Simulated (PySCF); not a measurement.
## Working out the ionisation energy of N

N [He] 2s2 2p3 (4S) → N⁺ [He] 2s2 2p2 (3P). Computed with PySCF 2.14 in dyall-acv3z, with no relativity, point nucleus. Frozen: 1s2; the 19 highest virtual orbitals dropped. Energies in hartree (1 hartree = 27.21139 eV):

| part | N (lower) | N⁺ (upper) |
| --- | --- | --- |
| UHF | -54.404465 | -53.893780 |
| CCSD correlation | -0.115540 | -0.095363 |
| (T) | -0.002658 | -0.001690 |

What does Hartree-Fock give?

(-53.893780) − (-54.404465) = 0.510685 hartree = 13.896 eV.

What do CCSD and CCSD(T) give?

The CCSD correlation energies differ by 0.020177 hartree = 0.549 eV and the triples by 0.000968 hartree = 0.026 eV, so CCSD gives 14.445 eV and CCSD(T) 14.471 eV.

Measured between the centres of the two terms (NIST): 14.545 eV, so CCSD(T) (valence) is off by -0.074 eV.

What remains against the reference includes basis incompleteness, the frozen core and higher excitations.
